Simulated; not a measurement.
# CF+ (triplet): one geometry, many settings at distance C1–F2 = 1.207 Å

What do other methods and options give for CF+ (triplet) at this geometry, and how long do they take?

Computed with an electronic-structure code, Gaussian basis. Level: the settings change from run to run.

19 further runs of the same task are left out: 17 that didn't finish, 2 set aside as unsound or not needed. Runs told in other sessions of the task aren't counted.

**1. What is computed**

The geometry derives from a PBE0/def2-TZVP stationary point (not a proven minimum). One bond is set to the value named and the two fragments are kept rigid.

2 atoms, charge 1, spin multiplicity 3.

Atoms are counted from 1 here; the program's logs count them from 0.

Bond lengths: C1–F2 1.207 Å.

**2. CCSD on UHF/6-31G**

in.yaml reads:

```yaml
crystal:
  periodic: [false, false, false]
  atoms:
    - {symbol: C, position_ang: [0.000000, 0.000000, 0.000000]}
    - {symbol: F, position_ang: [0.000000, 0.000000, 1.206700]}
basis:
  gaussian: {orbitals: 6-31G}
total_charge: 1
magnetization: {spin_polarized: true, initial_magnetization: 2}
correlation: {method: ccsd, electrons: valence}
output: {forces: true}
```

Command:

```sh
$ dft run in.yaml --threads 1 --pin off --events-out ev --progress --plain --max-ram 2393MiB
```

Output, shortened:

```text
Functional definition: HF
  name "HF"
  cite "Fock, Z. Phys. 61, 126 (1930) doi:10.1007/BF01340294"
  parent pbe
[...]
202 factors; integrals over basis functions are off by at most 1.8e-4 eV
[...]
mean field -3718.53880970 eV, -136.6537807404 hartree, gradient 2.3e-6 eV, S^2 2.016278; 7 other end points of the search recorded, 0 dependent functions left out
determinant -3718.53880970 eV, -136.6537807404 hartree, with singles and doubles -3723.06118455 eV, -136.8199749505 hartree
determinant -3713.60153772 eV, -136.4723393415 hartree, with singles and doubles -3717.30325930 eV, -136.6083751007 hartree
determinant -3713.22117293 eV, -136.4583611935 hartree, with singles and doubles -3716.97213046 eV, -136.5962063403 hartree
2 core orbitals not correlated: weight in the atoms' cores, before any rotation towards them, 1.000 or more for the frozen orbitals, at most 0.000 for the correlated occupied ones
reference -3718.53880970 eV, -136.6537807404 hartree; 6, 4 occupied and 10, 12 virtual orbitals, 202 factors
second order -4.41809505 eV of doubles, -0.00000000 eV of singles
cycle   1  -4.52369053 eV  change   -1.3e-3 eV  update   1.4e-3
[...]
cycle   7  -4.52575810 eV  change   -7.5e-6 eV  update   2.4e-6
[...]
Total energy: -3723.06456780 eV, -136.8200992830 hartree
Atom 0 at     0.000000     0.000000     0.000000 Å, force    -0.000000     0.000000    -5.172405 eV/Å
Atom 1 at     0.000000     0.000000     1.206700 Å, force    -0.000000    -0.000000     5.172406 eV/Å
Dipole moment:     0.000000    -0.000000    -0.616347 e Å
```

Run time: 0.48 s. Hardware: 1 thread of Arm Neoverse V1, shared host.

From the report: ⟨S²⟩ of the determinant 2.016 (pure triplet: 2.00); correlation -4.5258 eV; T1 0.027; largest double amplitude 0.07.

**3. HF (ROHF)/cc-pVDZ**

in.yaml reads:

```yaml
crystal:
  periodic: [false, false, false]
  atoms:
    - {symbol: C, position_ang: [0.000000, 0.000000, 0.000000]}
    - {symbol: F, position_ang: [0.000000, 0.000000, 1.206700]}
basis:
  gaussian: {orbitals: cc-pVDZ}
total_charge: 1
magnetization: {spin_polarized: false, initial_magnetization: 2}
hamiltonian: {xc: hf}
output: {orbitals: {seedname: orbitals}}
```

Launched as before.

Output:

```text
Functional definition: HF
  name "HF"
  cite "Fock, Z. Phys. 61, 126 (1930) doi:10.1007/BF01340294"
  parent pbe
  exchange = exact_x
  correlation = 0
262 factors; integrals over basis functions are off by at most 8.8e-4 eV
mean field evaluation 1: about -3715.0914 eV, gradient 4.9e1 eV
mean field evaluation 2: about -3715.0946 eV, gradient 4.9e1 eV
mean field evaluation 4: about -3720.1864 eV, gradient 4.9e0 eV
mean field evaluation 8: about -3720.3108 eV, gradient 5.3e-4 eV
mean field evaluation 16: about -3720.1864 eV, gradient 4.9e0 eV
mean field -3720.31080714 eV, -136.7189004452 hartree, gradient 1.4e-5 eV, S^2 2.000000; 0 other end points of the search recorded, 0 dependent functions left out
reference -3720.31080714 eV, -136.7189004452 hartree; 8, 6 occupied and 20, 22 virtual orbitals, 262 factors
Total energy: -3720.31080714 eV, -136.7189004452 hartree
```

Run time: 0.12 s. Hardware: 1 thread of Arm Neoverse V1, shared host.

**4. MRCISD+Q(8,7)/6-31G**

in.yaml reads:

```yaml
crystal:
  periodic: [false, false, false]
  atoms:
    - {symbol: C, position_ang: [0.000000, 0.000000, 0.000000]}
    - {symbol: F, position_ang: [0.000000, 0.000000, 1.206700]}
basis:
  gaussian: {orbitals: 6-31G}
total_charge: 1
magnetization: {spin_polarized: false, initial_magnetization: 2}
correlation: {method: fic_mrcisd_q, electrons: outside_noble_gas, active_space: {window: {electrons: 8, orbitals: 7}}}
```

The command is unchanged.

Output, shortened:

```text
Functional definition: HF
  name "HF"
  cite "Fock, Z. Phys. 61, 126 (1930) doi:10.1007/BF01340294"
  parent pbe
[...]
202 factors; integrals over basis functions are off by at most 1.8e-4 eV
[...]
mean field -3718.45462347 eV, -136.6506869535 hartree, gradient 2.5e-6 eV, S^2 2.000000; 2 other end points of the search recorded, 0 dependent functions left out
reference -3718.45462347 eV, -136.6506869535 hartree; 8, 6 occupied and 10, 12 virtual orbitals, 202 factors
state -3720.78058800 eV, -136.7361645734 hartree
contracted CI cycle   1: correlation 0.00000000 eV, 0.0000000000 hartree, residual 1.63e1 eV
contracted CI cycle   2: correlation -2.25543601 eV, -0.0828857445 hartree, residual 3.06e0 eV
contracted CI cycle   3: correlation -2.35221808 eV, -0.0864424200 hartree, residual 7.33e-1 eV
contracted CI cycle   4: correlation -2.35748919 eV, -0.0866361296 hartree, residual 1.79e-1 eV
contracted CI cycle   5: correlation -2.35780732 eV, -0.0866478210 hartree, residual 4.45e-2 eV
contracted CI cycle   6: correlation -2.35782764 eV, -0.0866485675 hartree, residual 1.19e-2 eV
contracted CI cycle   7: correlation -2.35782908 eV, -0.0866486205 hartree, residual 3.03e-3 eV
contracted CI cycle   8: correlation -2.35782918 eV, -0.0866486240 hartree, residual 7.80e-4 eV
state -3720.78058800 eV, -136.7361645734 hartree; corrected -3723.19608941 eV, -136.8249326129 hartree
Total energy: -3723.19608941 eV, -136.8249326129 hartree
```

Run time: 1.6 s. Hardware: 1 thread of Arm Neoverse V1, shared host.

From the report: 304 determinants; active occupations 1.99, 1.97, 1.96, 1.01, 1.00, 0.05, 0.03.

**5. NEVPT2(10,6)/6-31G***

in.yaml reads:

```yaml
crystal:
  periodic: [false, false, false]
  atoms:
    - {symbol: C, position_ang: [0.000000, 0.000000, 0.000000]}
    - {symbol: F, position_ang: [0.000000, 0.000000, 1.206700]}
basis:
  gaussian: {orbitals: "6-31G*"}
total_charge: 1
magnetization: {spin_polarized: false, initial_magnetization: 2}
correlation: {method: sc_nevpt2, electrons: all, active_space: {window: {electrons: 10, orbitals: 6}}}
scf: {lower_state_search: off}
```

Same command.

Output, shortened:

```text
Functional definition: HF
  name "HF"
  cite "Fock, Z. Phys. 61, 126 (1930) doi:10.1007/BF01340294"
  parent pbe
[...]
272 factors; integrals over basis functions are off by at most 8.7e-4 eV
[...]
mean field -3720.14992633 eV, -136.7129881844 hartree, gradient 5.7e-6 eV, S^2 2.000000; 0 other end points of the search recorded, 0 dependent functions left out
reference -3720.14992633 eV, -136.7129881844 hartree; 8, 6 occupied and 22, 24 virtual orbitals, 272 factors
state -3720.16339523 eV, -136.7134831575 hartree
state -3720.16339523 eV, -136.7134831575 hartree; corrected -3725.58130666 eV, -136.9125877300 hartree
Total energy: -3725.58130666 eV, -136.9125877300 hartree
Checks for a lower state left out: stability, starts, cluster_reference, orbital_swaps, neighbouring_geometries, increment
```

Run time: 0.15 s. Hardware: 1 thread of Arm Neoverse V1, shared host.

From the report: 12 determinants; active occupations 2.00, 2.00, 2.00, 2.00, 1.00, 1.00.

**6. BCCD(T) on ROHF/6-31G**

in.yaml reads:

```yaml
crystal:
  periodic: [false, false, false]
  atoms:
    - {symbol: C, position_ang: [0.000000, 0.000000, 0.000000]}
    - {symbol: F, position_ang: [0.000000, 0.000000, 1.206700]}
basis:
  gaussian: {orbitals: 6-31G}
total_charge: 1
magnetization: {spin_polarized: false, initial_magnetization: 2}
correlation: {method: bccd_t, electrons: outside_noble_gas}
accuracy: high
```

The command is unchanged.

Output, shortened:

```text
Functional definition: HF
  name "HF"
  cite "Fock, Z. Phys. 61, 126 (1930) doi:10.1007/BF01340294"
  parent pbe
[...]
355 factors; integrals over basis functions are off by at most 3.2e-9 eV
[...]
mean field -3718.45486200 eV, -136.6506957193 hartree, gradient 1.1e-8 eV, S^2 2.000000; 2 other end points of the search recorded, 0 dependent functions left out
[...]
2 core orbitals not correlated: weight in the atoms' cores, before any rotation towards them, 1.000 or more for the frozen orbitals, at most 0.000 for the correlated occupied ones
reference -3718.45486200 eV, -136.6506957193 hartree; 6, 4 occupied and 10, 12 virtual orbitals, 355 factors
second order -4.40929323 eV of doubles, -0.04014690 eV of singles
cycle   1  -4.26693957 eV  change    1.8e-1 eV  update   9.5e-2
[...]
cycle  24  -4.55935837 eV  change  -7.0e-10 eV  update  7.0e-10
perturbative correction -0.19201525 eV, -0.0070564301 hartree
Total energy: -3723.20623562 eV, -136.8253054791 hartree
```

Wall time 0.69 s (1 thread of Arm Neoverse V1, shared host).

From the report: correlation -4.7514 eV; largest double amplitude 0.07.

**7. CCSD(T) on UHF/6-31G**

in.yaml reads:

```yaml
crystal:
  periodic: [false, false, false]
  atoms:
    - {symbol: C, position_ang: [0.000000, 0.000000, 0.000000]}
    - {symbol: F, position_ang: [0.000000, 0.000000, 1.206700]}
basis:
  gaussian: {orbitals: 6-31G}
total_charge: 1
magnetization: {spin_polarized: true, initial_magnetization: 2}
correlation: {method: ccsd_t, electrons: valence, diis_vectors: 12}
accuracy: high
```

Launched as before.

Output, shortened:

```text
Functional definition: HF
  name "HF"
  cite "Fock, Z. Phys. 61, 126 (1930) doi:10.1007/BF01340294"
  parent pbe
[...]
355 factors; integrals over basis functions are off by at most 3.2e-9 eV
[...]
mean field -3718.53904620 eV, -136.6537894314 hartree, gradient 2.7e-8 eV, S^2 2.016277; 7 other end points of the search recorded, 0 dependent functions left out
determinant -3718.53904620 eV, -136.6537894314 hartree, with singles and doubles -3723.06146475 eV, -136.8199852478 hartree
determinant -3713.60173264 eV, -136.4723465047 hartree, with singles and doubles -3717.30349982 eV, -136.6083839396 hartree
determinant -3713.22137968 eV, -136.4583687915 hartree, with singles and doubles -3716.97239035 eV, -136.5962158909 hartree
2 core orbitals not correlated: weight in the atoms' cores, before any rotation towards them, 1.000 or more for the frozen orbitals, at most 0.000 for the correlated occupied ones
reference -3718.53904620 eV, -136.6537894314 hartree; 6, 4 occupied and 10, 12 virtual orbitals, 355 factors
second order -4.41816721 eV of doubles, -0.00000000 eV of singles
cycle   1  -4.52373451 eV  change   -1.3e-3 eV  update   1.4e-3
[...]
cycle  18  -4.52580017 eV  change   3.3e-10 eV  update  4.9e-10
perturbative correction -0.13928089 eV, -0.0051184784 hartree
Total energy: -3723.20412726 eV, -136.8252279984 hartree
```

It took 0.66 s on 1 thread of Arm Neoverse V1, shared host.

From the report: ⟨S²⟩ of the determinant 2.016 (pure triplet: 2.00); correlation -4.6651 eV; T1 0.027; largest double amplitude 0.07.

**8. MP2 on UHF/6-31++G****

in.yaml reads:

```yaml
crystal:
  periodic: [false, false, false]
  atoms:
    - {symbol: C, position_ang: [0.000000, 0.000000, 0.000000]}
    - {symbol: F, position_ang: [0.000000, 0.000000, 1.206700]}
basis:
  gaussian: {orbitals: "6-31++G**"}
total_charge: 1
magnetization: {spin_polarized: true, initial_magnetization: 2}
hamiltonian: {pseudopotentials: {relativity: scalar}}
correlation: {method: mp2, electrons: outside_noble_gas}
```

Same command.

Output, shortened:

```text
Functional definition: HF
  name "HF"
  cite "Fock, Z. Phys. 61, 126 (1930) doi:10.1007/BF01340294"
  parent pbe
[...]
325 factors; integrals over basis functions are off by at most 8.8e-4 eV
[...]
mean field -3722.86265514 eV, -136.8126791293 hartree, gradient 2.3e-6 eV, S^2 2.010984; 7 other end points of the search recorded, 0 dependent functions left out
2 core orbitals not correlated: weight in the atoms' cores, before any rotation towards them, 1.000 or more for the frozen orbitals, at most 0.000 for the correlated occupied ones
reference -3722.86265514 eV, -136.8126791293 hartree; 6, 4 occupied and 30, 32 virtual orbitals, 325 factors
second order -6.15067073 eV of doubles, -0.00000000 eV of singles
Total energy: -3729.01332587 eV, -137.0387121096 hartree
Relativity: scalar
```

It took 0.39 s on 1 thread of Arm Neoverse V1, shared host.

From the report: ⟨S²⟩ of the determinant 2.011 (pure triplet: 2.00).

**9. CASSCF(6,5)/cc-pVDZ**

in.yaml reads:

```yaml
crystal:
  periodic: [false, false, false]
  atoms:
    - {symbol: C, position_ang: [0.000000, 0.000000, 0.000000]}
    - {symbol: F, position_ang: [0.000000, 0.000000, 1.206700]}
basis:
  gaussian: {orbitals: cc-pVDZ}
total_charge: 1
magnetization: {spin_polarized: false, initial_magnetization: 2}
correlation: {active_space: {window: {electrons: 6, orbitals: 5}, states: [{multiplicity: 3, weights: [1, 0.5, 0.5]}, {multiplicity: 5, weights: [1]}]}}
output: {forces: true}
```

Same command.

Output, shortened:

```text
Functional definition: HF
  name "HF"
  cite "Fock, Z. Phys. 61, 126 (1930) doi:10.1007/BF01340294"
  parent pbe
[...]
469 factors; integrals over basis functions are off by at most 1.7e-7 eV
[...]
mean field -3720.31089768 eV, -136.7189037725 hartree, gradient 2.6e-6 eV, S^2 2.000000; 2 other end points of the search recorded, 0 dependent functions left out
reference -3720.31089768 eV, -136.7189037725 hartree; 8, 6 occupied and 20, 22 virtual orbitals, 469 factors
state -3720.28197291 eV, -136.7178408066 hartree
state -3720.08910153 eV, -136.7107529141 hartree
state -3715.48595689 eV, -136.5415904689 hartree
state -3713.90592890 eV, -136.4835255113 hartree
[...]
Total energy: -3717.32514367 eV, -136.6091793365 hartree
Atom 0 at     0.000000     0.000000     0.000000 Å, force    -0.000000     0.000000    -7.328572 eV/Å
Atom 1 at     0.000000     0.000000     1.206700 Å, force     0.000000    -0.000000     7.328572 eV/Å
Dipole moment:    -0.000000    -0.000000    -0.226324 e Å
```

Run time: 0.57 s. Hardware: 1 thread of Arm Neoverse V1, shared host.

From the report: 100 determinants; active occupations (of the averaged states) 1.91, 1.52, 1.16, 0.76, 0.65.

**10. HF (ROHF)/def2-mTZVP**

in.yaml reads:

```yaml
crystal:
  periodic: [false, false, false]
  atoms:
    - {symbol: C, position_ang: [0.000000, 0.000000, 0.000000]}
    - {symbol: F, position_ang: [0.000000, 0.000000, 1.206700]}
basis:
  gaussian: {orbitals: def2-mTZVP}
total_charge: 1
magnetization: {spin_polarized: false, initial_magnetization: 2}
hamiltonian: {xc: hf}
accuracy: high
scf: {lower_state_search: off}
output: {orbitals: {seedname: orbitals}}
```

Launched as before.

Output:

```text
Functional definition: HF
  name "HF"
  cite "Fock, Z. Phys. 61, 126 (1930) doi:10.1007/BF01340294"
  parent pbe
  exchange = exact_x
  correlation = 0
these checks for a lower state are left out or cut short: stability, starts, cluster_reference, orbital_swaps, neighbouring_geometries, increment
645 factors; integrals over basis functions are off by at most 3.7e-9 eV
mean field evaluation 1: about -3716.1072 eV, gradient 5.4e1 eV
mean field evaluation 2: about -3716.1076 eV, gradient 5.4e1 eV
mean field evaluation 4: about -3721.4062 eV, gradient 5.9e0 eV
mean field evaluation 8: about -3721.5528 eV, gradient 5.1e-4 eV
mean field -3721.55278917 eV, -136.7645424430 hartree, gradient 2.8e-8 eV, S^2 2.000000; 0 other end points of the search recorded, 0 dependent functions left out
reference -3721.55278917 eV, -136.7645424430 hartree; 8, 6 occupied and 30, 32 virtual orbitals, 645 factors
Total energy: -3721.55278917 eV, -136.7645424430 hartree
Checks for a lower state left out: stability, starts, cluster_reference, orbital_swaps, neighbouring_geometries, increment
```

It took 0.24 s on 1 thread of Arm Neoverse V1, shared host.

**11. The runs in one table**

Where basis and cores are those of an earlier FCI/6-31G run (-3723.2326 eV), and the records show the same count of frozen orbitals and kind of state, the miss against it is given; a blank cell means that this couldn't be shown.

```tsv
level	correlated	functions	energy (eV)	from FCI (meV)	time
CCSD on UHF/6-31G	valence	18	-3723.0646	168.0	0.48 s
HF (ROHF)/cc-pVDZ		28	-3720.3108		0.12 s
MRCISD+Q(8,7)/6-31G	outside noble gas	18	-3723.1961	36.5	1.6 s
NEVPT2(10,6)/6-31G*	all	30	-3725.5813		0.15 s
BCCD(T) on ROHF/6-31G	outside noble gas	18	-3723.2062	26.3	0.69 s
CCSD(T) on UHF/6-31G	valence	18	-3723.2041	28.5	0.66 s
MP2 on UHF/6-31++G** (relativity set)	outside noble gas	38	-3729.0133		0.39 s
CASSCF(6,5)/cc-pVDZ (mean of several states)		28	-3717.3251		0.57 s
HF (ROHF)/def2-mTZVP		38	-3721.5528		0.24 s
```

**12. Summary of results**

| quantity | value |
| --- | --- |
| runs | 9 |
| quickest | HF (ROHF)/cc-pVDZ, 0.12 s |
| slowest | MRCISD+Q(8,7)/6-31G, 1.6 s |

**Reading.** Total energies in different bases, with other cores or another treatment of relativity can't be set against each other. MRCISD+Q(8,7)/6-31G took 13 times as long as HF (ROHF)/cc-pVDZ; the jobs differ in more than the method. Among the correlated runs with a miss given, it spans +26 to +168 meV.
